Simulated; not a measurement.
Question: MgF₂ (rutile, space group No. 136) is relaxed with PBE in a plane-wave PAW code. What lattice parameters of the conventional cell result?

Answer: a = 4.698 Å, c = 3.093 Å.

Question: Give the free coordinates with the occupied sites.

Answer: In one choice of origin and axes:

```json
[
 {"atom": "Mg", "site": "2a", "symmetry": "m.mm", "x": "0.0000", "y": "0.0000", "z": "0.0000"},
 {"atom": "F", "site": "4f", "symmetry": "m.2m", "x": "0.3036", "y": "0.3036", "z": "0.0000"}
]
```

Question: Is it a metal or does it have a gap at this level?

Answer: A gap of 6.84 eV, direct.

Measured, for comparison: gap (eV) 12.40 [temperature not stated; as given in Andrés Aguado, Andrés Ayuela, José M. López et al., Journal of the Physical Society of Japan (1999), arXiv:cond-mat/9901145] against 6.84. The calculation is for a static lattice.

Space group P4_2/mnm (rutile). Symmetry was held in the PBE relaxation.

Potentials: the later of the program's two PAW sets.
